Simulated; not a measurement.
# PS₂ (doublet): wave-function methods side by side at distance S1–P2 = 2.632 Å, cc-pVDZ

Aim: climb from Hartree-Fock through coupled cluster and multireference methods for PS₂ (doublet) at one geometry and basis, and see what each rung misses.

Computed with an electronic-structure code, Gaussian basis. Level: cc-pVDZ, core rule «outside noble gas», up to 15 orbitals frozen.

The runs, in order: UHF; CCSD(T) on ROHF; CCSD(T) on UHF; BCCD(T) on ROHF; CISD; CCSDT(Q) on ROHF; CCSDT(Q) on UHF; CASSCF and MRCISD+Q, 3 electrons in 3 orbitals; CASSCF and NEVPT2, 3 electrons in 3 orbitals; CASSCF and MRCISD+Q, 13 electrons in 10 orbitals; CASSCF and NEVPT2, 13 electrons in 10 orbitals.

40 further runs of the same task are left out: 4 for a known fault of the program, 30 that didn't finish, 6 set aside as unsound or not needed.

## 1. The geometry

The geometry derives from a PBE0/def2-TZVP stationary point (not a proven minimum). One bond is set to the value named and the two fragments are kept rigid.

3 atoms, charge 0, spin multiplicity 2.

Atoms are counted from 1 here; the program's logs count them from 0.

Bond lengths: P2–S3 1.911 Å.

As a file:

```
S     0.00000   -0.44188    2.18786
P     0.00000    0.61525   -0.22252
S     0.00000   -0.15243   -1.97292
```

In the tables R marks a restricted open-shell determinant and U an unrestricted one; 'pair' is the active space of 3 electrons in 3 orbitals; 'valence' is the active space of 13 electrons in 10 orbitals; energies count from the table's Hartree-Fock row.

## 2. UHF

Input file in.yaml:

```yaml
crystal:
  periodic: [false, false, false]
  atoms:
    - {symbol: S, position_ang: [0.000000, -0.441878, 2.187860]}
    - {symbol: P, position_ang: [0.000000, 0.615247, -0.222516]}
    - {symbol: S, position_ang: [0.000000, -0.152431, -1.972918]}
basis:
  gaussian: {orbitals: cc-pVDZ}
magnetization: {spin_polarized: true, initial_magnetization: 1}
hamiltonian: {xc: hf}
output: {orbitals: {seedname: orbitals}}
```

The run is started by

```sh
dft run in.yaml --threads 1 --pin off --events-out ev --progress --plain --max-ram 2393MiB
```

What it wrote:

```text
Functional definition: HF
  name "HF"
  cite "Fock, Z. Phys. 61, 126 (1930) doi:10.1007/BF01340294"
  parent pbe
  exchange = exact_x
  correlation = 0
580 factors; integrals over basis functions are off by at most 8.5e-4 eV
mean field evaluation 1: about -30900.1710 eV, gradient 2.0e1 eV
mean field evaluation 2: about -30900.1794 eV, gradient 2.0e1 eV
mean field evaluation 4: about -30904.1580 eV, gradient 3.8e0 eV
mean field evaluation 8: about -30904.7773 eV, gradient 1.2e0 eV
mean field evaluation 16: about -30905.1921 eV, gradient 2.2e-1 eV
mean field evaluation 32: about -30905.2434 eV, gradient 1.1e-5 eV
mean field evaluation 64: about -30905.4882 eV, gradient 6.4e-2 eV
mean field evaluation 96: about -30905.5027 eV, gradient 1.2e-1 eV
mean field evaluation 128: about -30905.3966 eV, gradient 1.8e0 eV
mean field evaluation 160: about -30904.2707 eV, gradient 5.3e-1 eV
mean field evaluation 192: about -30904.2347 eV, gradient 3.3e-1 eV
mean field evaluation 224: about -30905.1290 eV, gradient 1.0e0 eV
mean field evaluation 256: about -30904.2626 eV, gradient 6.6e0 eV
mean field evaluation 288: about -30905.2116 eV, gradient 2.8e-1 eV
mean field evaluation 320: about -30903.8456 eV, gradient 4.9e-1 eV
mean field evaluation 352: about -30904.3777 eV, gradient 1.1e0 eV
mean field evaluation 384: about -30905.1373 eV, gradient 2.9e0 eV
mean field evaluation 416: about -30903.0583 eV, gradient 1.5e0 eV
mean field evaluation 448: about -30896.8154 eV, gradient 3.1e1 eV
mean field evaluation 480: about -30905.2660 eV, gradient 3.1e-2 eV
mean field -30905.51101543 eV, -1135.7565813094 hartree, gradient 3.2e-6 eV, S^2 1.535845; 9 other end points of the search recorded, 0 dependent functions left out
reference -30905.51101543 eV, -1135.7565813094 hartree; 24, 23 occupied and 30, 31 virtual orbitals, 580 factors
Total energy: -30905.51101543 eV, -1135.7565813094 hartree
```

Run time: 10 s. Hardware: 1 thread of Arm Neoverse V1, shared host.

From the report: ⟨S²⟩ of the determinant 1.536 (pure doublet: 0.75). The determinant is far from a pure spin state, so its energy mixes those of several spin states (harmless only where they are near-degenerate, as at dissociation).

## 3. CCSD(T) on ROHF

Changes to in.yaml since step 2:

```diff
@@ -8,4 +8,3 @@
   gaussian: {orbitals: cc-pVDZ}
-magnetization: {spin_polarized: true, initial_magnetization: 1}
-hamiltonian: {xc: hf}
-output: {orbitals: {seedname: orbitals}}
+magnetization: {spin_polarized: false, initial_magnetization: 1}
+correlation: {method: ccsd_t, electrons: outside_noble_gas}
```

Same command.

What it wrote, cut to the lines that bear on the results:

```text
Functional definition: HF
  name "HF"
  cite "Fock, Z. Phys. 61, 126 (1930) doi:10.1007/BF01340294"
  parent pbe
[...]
580 factors; integrals over basis functions are off by at most 8.5e-4 eV
[...]
mean field -30905.06981534 eV, -1135.7403675050 hartree, gradient 1.8e-6 eV, S^2 0.750000; 15 other end points of the search recorded, 0 dependent functions left out
[...]
determinant -30905.06981534 eV, -1135.7403675050 hartree, with singles and doubles -30915.76955454 eV, -1136.1335756680 hartree
determinant -30904.91281043 eV, -1135.7345976812 hartree, with singles and doubles -30915.59453351 eV, -1136.1271437640 hartree
determinant -30903.20585531 eV, -1135.6718682373 hartree, with singles and doubles -30913.80688175 eV, -1136.0614487734 hartree
determinant -30902.19857266 eV, -1135.6348512828 hartree, with singles and doubles -30912.71540952 eV, -1136.0213379088 hartree
determinant -30905.06981534 eV, -1135.7403675050 hartree, with singles and doubles -30915.77697080 eV, -1136.1338482107 hartree
determinant -30904.91281043 eV, -1135.7345976812 hartree, with singles and doubles -30915.59917708 eV, -1136.1273144120 hartree
unrestricted determinant -30905.51101543 eV, -1135.7565813094 hartree, S^2 1.5358
15 core orbitals not correlated: weight in the atoms' cores, before any rotation towards them, 1.000 or more for the frozen orbitals, at most 0.000 for the correlated occupied ones
reference -30905.06981534 eV, -1135.7403675050 hartree; 9, 8 occupied and 30, 31 virtual orbitals, 580 factors
second order -9.70163347 eV of doubles, -0.07501543 eV of singles
cycle   1  -10.70716041 eV  change   -4.9e-6 eV  update   5.6e-6
perturbative correction -0.58474549 eV, -0.0214890006 hartree
Total energy: -30916.36172124 eV, -1136.1553373931 hartree
```

It took 37 s on 1 thread of Arm Neoverse V1, shared host.

From the report: correlation -11.2919 eV; T1 0.035; largest double amplitude 0.13.

## 4. CCSD(T) on UHF

Changes to in.yaml since step 3:

```diff
@@ -8,3 +8,3 @@
   gaussian: {orbitals: cc-pVDZ}
-magnetization: {spin_polarized: false, initial_magnetization: 1}
+magnetization: {spin_polarized: true, initial_magnetization: 1}
 correlation: {method: ccsd_t, electrons: outside_noble_gas}
```

The command is unchanged.

What it wrote, cut to the lines that bear on the results:

```text
Functional definition: HF
  name "HF"
  cite "Fock, Z. Phys. 61, 126 (1930) doi:10.1007/BF01340294"
  parent pbe
[...]
580 factors; integrals over basis functions are off by at most 8.5e-4 eV
[...]
mean field -30905.51101543 eV, -1135.7565813094 hartree, gradient 3.2e-6 eV, S^2 1.535845; 41 other end points of the search recorded, 0 dependent functions left out
determinant -30905.51101543 eV, -1135.7565813094 hartree, with singles and doubles -30915.73516444 eV, -1136.1323118553 hartree
determinant -30905.50197353 eV, -1135.7562490255 hartree, with singles and doubles -30915.74084935 eV, -1136.1325207716 hartree
determinant -30905.45311022 eV, -1135.7544533319 hartree, with singles and doubles -30915.55930630 eV, -1136.1258491879 hartree
determinant -30905.26379106 eV, -1135.7474959814 hartree, with singles and doubles -30915.04455393 eV, -1136.1069323869 hartree
[...]
determinant -30905.24344683 eV, -1135.7467483446 hartree, with singles and doubles -30915.69803430 eV, -1136.1309473478 hartree
determinant -30905.21578614 eV, -1135.7457318330 hartree, with singles and doubles -30915.70636748 eV, -1136.1312535866 hartree
determinant -30905.20524521 eV, -1135.7453444610 hartree, with singles and doubles -30915.71113787 eV, -1136.1314288952 hartree
determinant -30904.99489884 eV, -1135.7376143743 hartree, with singles and doubles -30915.58549421 eV, -1136.1268115756 hartree
15 core orbitals not correlated: weight in the atoms' cores, before any rotation towards them, 1.000 or more for the frozen orbitals, at most 0.000 for the correlated occupied ones
reference -30905.50197353 eV, -1135.7562490255 hartree; 9, 8 occupied and 30, 31 virtual orbitals, 580 factors
second order -8.79163205 eV of doubles, -0.00000000 eV of singles
cycle   1  -10.27137452 eV  change   -9.9e-7 eV  update   3.6e-6
perturbative correction -0.52758155 eV, -0.0193882645 hartree
Total energy: -30916.30092960 eV, -1136.1531033413 hartree
```

Wall time 76 s (1 thread of Arm Neoverse V1, shared host).

From the report: ⟨S²⟩ of the determinant 1.469 (pure doublet: 0.75); correlation -10.7990 eV; T1 0.066; largest double amplitude 0.11. The determinant is far from a pure spin state, so its energy mixes those of several spin states (harmless only where they are near-degenerate, as at dissociation).

## 5. BCCD(T) on ROHF

Changes to in.yaml since step 4:

```diff
@@ -8,3 +8,3 @@
   gaussian: {orbitals: cc-pVDZ}
-magnetization: {spin_polarized: true, initial_magnetization: 1}
-correlation: {method: ccsd_t, electrons: outside_noble_gas}
+magnetization: {spin_polarized: false, initial_magnetization: 1}
+correlation: {method: bccd_t, electrons: outside_noble_gas}
```

Launched as before.

What it wrote, cut to the lines that bear on the results:

```text
Functional definition: HF
  name "HF"
  cite "Fock, Z. Phys. 61, 126 (1930) doi:10.1007/BF01340294"
  parent pbe
[...]
580 factors; integrals over basis functions are off by at most 8.5e-4 eV
[...]
mean field -30905.06981534 eV, -1135.7403675050 hartree, gradient 1.8e-6 eV, S^2 0.750000; 15 other end points of the search recorded, 0 dependent functions left out
[...]
determinant -30905.06981534 eV, -1135.7403675050 hartree, with singles and doubles -30915.76955454 eV, -1136.1335756680 hartree
determinant -30904.91281043 eV, -1135.7345976812 hartree, with singles and doubles -30915.59453351 eV, -1136.1271437640 hartree
determinant -30903.20585531 eV, -1135.6718682373 hartree, with singles and doubles -30913.80688175 eV, -1136.0614487734 hartree
determinant -30902.19857266 eV, -1135.6348512828 hartree, with singles and doubles -30912.71540952 eV, -1136.0213379088 hartree
determinant -30905.06981534 eV, -1135.7403675050 hartree, with singles and doubles -30915.77697080 eV, -1136.1338482107 hartree
determinant -30904.91281043 eV, -1135.7345976812 hartree, with singles and doubles -30915.59917708 eV, -1136.1273144120 hartree
unrestricted determinant -30905.51101543 eV, -1135.7565813094 hartree, S^2 1.5358
15 core orbitals not correlated: weight in the atoms' cores, before any rotation towards them, 1.000 or more for the frozen orbitals, at most 0.000 for the correlated occupied ones
reference -30905.06981534 eV, -1135.7403675050 hartree; 9, 8 occupied and 30, 31 virtual orbitals, 580 factors
second order -9.70163347 eV of doubles, -0.07501543 eV of singles
cycle   1  -10.64856363 eV  change    5.9e-2 eV  update   2.8e-2
[...]
cycle  18  -10.66389122 eV  change    1.2e-5 eV  update   1.5e-5
perturbative correction -0.62869929 eV, -0.0231042728 hartree
Total energy: -30916.36240584 eV, -1136.1553625517 hartree
```

Wall time 37 s (1 thread of Arm Neoverse V1, shared host).

From the report: correlation -11.2926 eV; largest double amplitude 0.11.

## 6. CISD

Changes to in.yaml since step 5:

```diff
@@ -9,2 +9,2 @@
 magnetization: {spin_polarized: false, initial_magnetization: 1}
-correlation: {method: bccd_t, electrons: outside_noble_gas}
+correlation: {active_space: {ras: {orbitals: [8, 1, 30], electrons: 17, max_holes: 2, max_particles: 2}, fixed_orbitals: true}}
```

The command is unchanged.

What it wrote, cut to the lines that bear on the results:

```text
Functional definition: HF
  name "HF"
  cite "Fock, Z. Phys. 61, 126 (1930) doi:10.1007/BF01340294"
  parent pbe
[...]
580 factors; integrals over basis functions are off by at most 8.5e-4 eV
[...]
mean field -30905.06981534 eV, -1135.7403675050 hartree, gradient 1.8e-6 eV, S^2 0.750000; 14 other end points of the search recorded, 0 dependent functions left out
reference -30905.06981534 eV, -1135.7403675050 hartree; 24, 23 occupied and 30, 31 virtual orbitals, 580 factors
state -30914.28433971 eV, -1136.0789950300 hartree
Total energy: -30914.28433971 eV, -1136.0789950300 hartree
```

Wall time 13 s (1 thread of Arm Neoverse V1, shared host).

From the report: 76,457 determinants.

## 7. CCSDT(Q) on ROHF

Changes to in.yaml since step 6:

```diff
@@ -9,2 +9,2 @@
 magnetization: {spin_polarized: false, initial_magnetization: 1}
-correlation: {active_space: {ras: {orbitals: [8, 1, 30], electrons: 17, max_holes: 2, max_particles: 2}, fixed_orbitals: true}}
+correlation: {method: ccsdt_q, electrons: outside_noble_gas}
```

Launched as before.

What it wrote, cut to the lines that bear on the results:

```text
Functional definition: HF
  name "HF"
  cite "Fock, Z. Phys. 61, 126 (1930) doi:10.1007/BF01340294"
  parent pbe
[...]
1026 factors; integrals over basis functions are off by at most 1.4e-7 eV
[...]
mean field -30905.06991937 eV, -1135.7403713282 hartree, gradient 3.0e-6 eV, S^2 0.750000; 16 other end points of the search recorded, 0 dependent functions left out
[...]
determinant -30905.06991937 eV, -1135.7403713282 hartree, with singles and doubles -30915.76968823 eV, -1136.1335805811 hartree
determinant -30904.91290954 eV, -1135.7346013233 hartree, with singles and doubles -30915.59466470 eV, -1136.1271485851 hartree
determinant -30903.20598310 eV, -1135.6718729336 hartree, with singles and doubles -30913.80704225 eV, -1136.0614546717 hartree
determinant -30902.19870051 eV, -1135.6348559810 hartree, with singles and doubles -30912.71557427 eV, -1136.0213439633 hartree
determinant -30901.81182294 eV, -1135.6206384926 hartree, with singles and doubles -30912.38947382 eV, -1136.0093599926 hartree
determinant -30905.06991937 eV, -1135.7403713282 hartree, with singles and doubles -30915.77710361 eV, -1136.1338530912 hartree
determinant -30904.91290954 eV, -1135.7346013233 hartree, with singles and doubles -30915.59930812 eV, -1136.1273192277 hartree
unrestricted determinant -30905.51112473 eV, -1135.7565853259 hartree, S^2 1.5358
15 core orbitals not correlated: weight in the atoms' cores, before any rotation towards them, 1.000 or more for the frozen orbitals, at most 0.000 for the correlated occupied ones
reference -30905.06991937 eV, -1135.7403713282 hartree; 9, 8 occupied and 30, 31 virtual orbitals, 1026 factors
second order -9.70168050 eV of doubles, -0.07501529 eV of singles
cycle   1  -10.17183790 eV  change   -3.9e-1 eV  update   1.6e-1
[...]
cycle  35  -11.36644935 eV  change    5.5e-7 eV  update   6.1e-7
perturbative correction -0.07894465 eV, -0.0029011626 hartree
Total energy: -30916.51531338 eV, -1136.1609817998 hartree
```

Wall time 2.6 min (1 thread of Arm Neoverse V1, shared host); peak memory 1.1 GiB.

From the report: correlation -11.4454 eV; T1 0.043; largest double amplitude 0.18.

(Continued in part 2 of 2.)
